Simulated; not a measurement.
# BH₂+ (singlet): one geometry, many settings at distance B1–H2 = 2.629 Å

Aim: run BH₂+ (singlet) at one geometry under a spread of methods and options, and see what each costs and gives.

Computed with an electronic-structure code, Gaussian basis. Level: the settings change from run to run.

18 further runs of the same task are left out: 11 that didn't finish, 7 set aside as unsound or not needed.

### 1 What is computed

The geometry derives from a PBE0/def2-TZVP stationary point (not a proven minimum). One bond is set to the value named and the two fragments are kept rigid.

3 atoms, charge 1, spin multiplicity 1.

Atoms are counted from 1 here; the program's logs count them from 0.

Bond lengths: B1–H3 1.179 Å.

### 2 CASSCF(2,8)/aug-cc-pVDZ

in.yaml reads:

```yaml
crystal:
  periodic: [false, false, false]
  atoms:
    - {symbol: B, position_ang: [0.000000, 0.000000, 0.483273]}
    - {symbol: H, position_ang: [0.000000, 0.000000, -2.145727]}
    - {symbol: H, position_ang: [0.000000, 0.000000, 1.662454]}
basis:
  gaussian: {orbitals: aug-cc-pVDZ}
total_charge: 1
correlation: {active_space: {window: {electrons: 2, orbitals: 8}, states: [{multiplicity: 1, weights: [0.5, 0.5, 0.5, 1]}]}}
accuracy: high
scf: {lower_state_search: light}
```

Started as:

```bash
$ dft run in.yaml --threads 1 --pin off --events-out ev --progress --plain --max-ram 2393MiB
```

Standard output:

```text
Functional definition: HF
  name "HF"
  cite "Fock, Z. Phys. 61, 126 (1930) doi:10.1007/BF01340294"
  parent pbe
  exchange = exact_x
  correlation = 0
719 factors; integrals over basis functions are off by at most 2.5e-9 eV
mean field evaluation 1: about -686.5348 eV, gradient 9.9e0 eV
mean field evaluation 2: about -686.5344 eV, gradient 9.9e0 eV
mean field evaluation 4: about -687.4651 eV, gradient 1.1e0 eV
mean field evaluation 8: about -687.4769 eV, gradient 2.3e-4 eV
mean field -687.47687645 eV, -25.2643092211 hartree, gradient 9.4e-9 eV, S^2 0.000000; 0 other end points of the search recorded, 0 dependent functions left out
reference -687.47687645 eV, -25.2643092211 hartree; 3, 3 occupied and 38, 38 virtual orbitals, 719 factors
state -689.46719543 eV, -25.3374520945 hartree
state -685.34721959 eV, -25.1860457748 hartree
state -685.34721959 eV, -25.1860457748 hartree
state -684.69477363 eV, -25.1620688280 hartree
Total energy: -685.91023637 eV, -25.2067362600 hartree
```

Wall time 0.81 s (1 thread of Arm Neoverse V2, shared host).

From the report: 64 determinants; active occupations (of the averaged states) 0.97, 0.59, 0.21, 0.21, 0.01, 0.00, 0.00, 0.00.

### 3 BCCD(T) on UHF/x2c-TZVPPall

in.yaml reads:

```yaml
crystal:
  periodic: [false, false, false]
  atoms:
    - {symbol: B, position_ang: [0.000000, 0.000000, 0.483273]}
    - {symbol: H, position_ang: [0.000000, 0.000000, -2.145727]}
    - {symbol: H, position_ang: [0.000000, 0.000000, 1.662454]}
basis:
  gaussian: {orbitals: x2c-TZVPPall}
total_charge: 1
magnetization: {spin_polarized: true, initial_magnetization: 0}
correlation: {method: bccd_t, electrons: valence}
```

The command is unchanged.

Standard output, cut to the lines that bear on the results:

```text
Functional definition: HF
  name "HF"
  cite "Fock, Z. Phys. 61, 126 (1930) doi:10.1007/BF01340294"
  parent pbe
[...]
334 factors; integrals over basis functions are off by at most 1.3e-3 eV
[...]
mean field -689.41826976 eV, -25.3356541094 hartree, gradient 2.7e-6 eV, S^2 0.888842; 6 other end points of the search recorded, 0 dependent functions left out
determinant -689.41826976 eV, -25.3356541094 hartree, with singles and doubles -691.05036489 eV, -25.3956324991 hartree
determinant -686.13119219 eV, -25.2148562367 hartree, with singles and doubles -687.68823860 eV, -25.2720766366 hartree
1 core orbitals not correlated: weight in the atoms' cores, before any rotation towards them, 1.000 or more for the frozen orbitals, at most 0.000 for the correlated occupied ones
reference -689.41826976 eV, -25.3356541094 hartree; 2, 2 occupied and 56, 56 virtual orbitals, 334 factors
second order -1.11813054 eV of doubles, -0.00000000 eV of singles
cycle   1  -1.63724726 eV  change   -2.2e-1 eV  update   3.6e-2
[...]
cycle  33  -1.77990074 eV  change    1.4e-6 eV  update   3.5e-7
perturbative correction -0.09903248 eV, -0.0036393765 hartree
Total energy: -691.29720299 eV, -25.4047036317 hartree
Relativity: scalar
```

Run time: 1.8 s. Hardware: 1 thread of Arm Neoverse V2, shared host.

From the report: ⟨S²⟩ of the determinant 0.889 (pure singlet: 0.00); correlation -1.8789 eV; largest double amplitude 0.41. The determinant is far from a pure spin state, so its energy mixes those of several spin states (harmless only where they are near-degenerate, as at dissociation).

### 4 NEVPT2(2,8)/aug-cc-pVDZ

in.yaml reads:

```yaml
crystal:
  periodic: [false, false, false]
  atoms:
    - {symbol: B, position_ang: [0.000000, 0.000000, 0.483273]}
    - {symbol: H, position_ang: [0.000000, 0.000000, -2.145727]}
    - {symbol: H, position_ang: [0.000000, 0.000000, 1.662454]}
basis:
  gaussian: {orbitals: aug-cc-pVDZ}
total_charge: 1
hamiltonian: {pseudopotentials: {relativity: scalar}}
correlation: {method: sc_nevpt2, electrons: outside_noble_gas, active_space: {window: {electrons: 2, orbitals: 8}}}
```

Same command.

Standard output:

```text
Functional definition: HF
  name "HF"
  cite "Fock, Z. Phys. 61, 126 (1930) doi:10.1007/BF01340294"
  parent pbe
  exchange = exact_x
  correlation = 0
398 factors; integrals over basis functions are off by at most 5.5e-4 eV
mean field evaluation 1: about -686.7100 eV, gradient 9.9e0 eV
mean field evaluation 2: about -686.7091 eV, gradient 9.9e0 eV
mean field evaluation 4: about -687.6399 eV, gradient 1.1e0 eV
mean field evaluation 8: about -687.6517 eV, gradient 2.4e-4 eV
mean field -687.65171737 eV, -25.2707345062 hartree, gradient 2.2e-6 eV, S^2 0.000000; 0 other end points of the search recorded, 0 dependent functions left out; unrestricted orbitals would lower it
reference -687.65171737 eV, -25.2707345062 hartree; 3, 3 occupied and 38, 38 virtual orbitals, 398 factors
state -689.73466545 eV, -25.3472814364 hartree
state -689.73466545 eV, -25.3472814364 hartree; corrected -690.56416185 eV, -25.3777648668 hartree
WARN: 2 active orbitals are nearly empty or full. The corrections depend on them more than the energy does, and are more stable in an active space without them
Total energy: -690.56416185 eV, -25.3777648668 hartree
Relativity: scalar
```

Run time: 1.6 s. Hardware: 1 thread of Arm Neoverse V2, shared host.

From the report: 24 determinants; active occupations 1.64, 0.35, 0.00, 0.00, 0.00, 0.00, 0.00, 0.00. The report marks this result as in doubt.

### 5 BCCD(T) on UHF/x2c-TZVPPall

in.yaml reads:

```yaml
crystal:
  periodic: [false, false, false]
  atoms:
    - {symbol: B, position_ang: [0.000000, 0.000000, 0.483273]}
    - {symbol: H, position_ang: [0.000000, 0.000000, -2.145727]}
    - {symbol: H, position_ang: [0.000000, 0.000000, 1.662454]}
basis:
  gaussian: {orbitals: x2c-TZVPPall}
total_charge: 1
magnetization: {spin_polarized: true, initial_magnetization: 0}
correlation: {method: bccd_t, electrons: valence}
scf: {omitted_lower_state_checks: [cluster_reference]}
```

Launched as before.

Standard output, cut to the lines that bear on the results:

```text
Functional definition: HF
  name "HF"
  cite "Fock, Z. Phys. 61, 126 (1930) doi:10.1007/BF01340294"
  parent pbe
[...]
334 factors; integrals over basis functions are off by at most 1.3e-3 eV
[...]
mean field -689.41826976 eV, -25.3356541094 hartree, gradient 2.7e-6 eV, S^2 0.888842; 4 other end points of the search recorded, 0 dependent functions left out
1 core orbitals not correlated: weight in the atoms' cores, before any rotation towards them, 1.000 or more for the frozen orbitals, at most 0.000 for the correlated occupied ones
reference -689.41826976 eV, -25.3356541094 hartree; 2, 2 occupied and 56, 56 virtual orbitals, 334 factors
second order -1.11813054 eV of doubles, -0.00000000 eV of singles
cycle   1  -1.35996018 eV  change   -2.4e-1 eV  update   4.7e-2
[...]
cycle  43  -1.77990163 eV  change   -5.2e-7 eV  update   4.2e-7
perturbative correction -0.09903244 eV, -0.0036393749 hartree
Total energy: -691.29720383 eV, -25.4047036628 hartree
Relativity: scalar
Checks for a lower state left out: cluster_reference
```

Wall time 1.7 s (1 thread of Arm Neoverse V2, shared host).

From the report: ⟨S²⟩ of the determinant 0.889 (pure singlet: 0.00); correlation -1.8789 eV; largest double amplitude 0.41. The determinant is far from a pure spin state, so its energy mixes those of several spin states (harmless only where they are near-degenerate, as at dissociation).

### 6 The runs in one table

 † marks a result that the program doubts.

```csv
level,correlated,functions,energy (eV),time
"CASSCF(2,8)/aug-cc-pVDZ (mean of several states)",,41,-685.9102,0.81 s
BCCD(T) on UHF/x2c-TZVPPall,valence,59,-691.2972,1.8 s
"NEVPT2(2,8)/aug-cc-pVDZ (relativity set) †",outside noble gas,41,-690.5642,1.6 s
BCCD(T) on UHF/x2c-TZVPPall,valence,59,-691.2972,1.7 s
```

### 7 What came out

| quantity | value |
| --- | --- |
| runs | 4 |
| quickest | CASSCF(2,8)/aug-cc-pVDZ (mean of several states), 0.81 s |
| slowest | BCCD(T) on UHF/x2c-TZVPPall, 1.8 s |

Total energies in different bases, with other cores or another treatment of relativity can't be set against each other. BCCD(T) on UHF/x2c-TZVPPall took 2 times as long as CASSCF(2,8)/aug-cc-pVDZ (mean of several states); the jobs differ in more than the method.
